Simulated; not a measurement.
# Property card for LiTaO$_{3}$

LiTaO3:
```yaml
crystal:
  lattice:
    - [2.56973, 1.48364, 4.59416]
    - [-2.56973, 1.48364, 4.59416]
    - [0.00000, -2.96727, 4.59416]
  atoms:
    - { symbol: Li, position: [0.71725, 0.71725, 0.71725] }
    - { symbol: Li, position: [0.21725, 0.21725, 0.21725] }
    - { symbol: Ta, position: [0.99986, 0.99986, 0.99986] }
    - { symbol: Ta, position: [0.49986, 0.49986, 0.49986] }
    - { symbol: O, position: [0.63649, 0.88134, 0.27396] }
    - { symbol: O, position: [0.88134, 0.27396, 0.63649] }
    - { symbol: O, position: [0.27396, 0.63649, 0.88134] }
    - { symbol: O, position: [0.13649, 0.77396, 0.38134] }
    - { symbol: O, position: [0.38134, 0.13649, 0.77396] }
    - { symbol: O, position: [0.77396, 0.38134, 0.13649] }
```

Space group R3c (No. 161); conventional cell a = b = 5.139 Å, c = 13.782 Å, α = β = 90.00°, γ = 120.00°.

Method: HSE06 (plane waves, PAW). Geometry: relaxed at this level of theory. Other levels are named where they apply.

**Cell and energy**

```yaml
volume_per_atom: 10.51 Å³
density: 7.45 g/cm³
```

**Electronic structure**

```yaml
band_gap: 5.40 eV (smallest direct gap 5.43 eV)
valence_band_maximum: off the standard path, at k = (0.146, 0.146, 0.177) in fractions of the reciprocal vectors
conduction_band_minimum: at Γ
Gap with spin–orbit coupling: 5.29 eV (at the special points and the edges found without it)
```

**Mechanics**

```yaml
Bulk modulus (Birch–Murnaghan fit): 125 GPa
Pressure derivative B′: 6.0
```

**Charges**

```yaml
bader_charges: Li +0.90, Ta +3.10 to +3.11, O -1.34 e
```

Measured values beside these (the calculation is for a static lattice, so differences also hold thermal and zero-point effects unless the basis says static lattice):

```tsv
quantity	measured	HSE06	basis and source
gap (eV)	3.93	5.40 (5.29 with spin–orbit coupling)	experimental column, as cited; temperature not stated; as given in arXiv:1204.4024
```

The cell was relaxed with HSE06 under the symmetry of its start. No spin polarisation was allowed. The hybrid was solved on a coarse mesh, the path and, where they were found, the r²SCAN edge points; its band edges are the extreme levels among these. Scalar-relativistic: spin–orbit coupling is off unless named, which matters more the heavier the elements.

Potentials: the later of the program's two PAW sets.
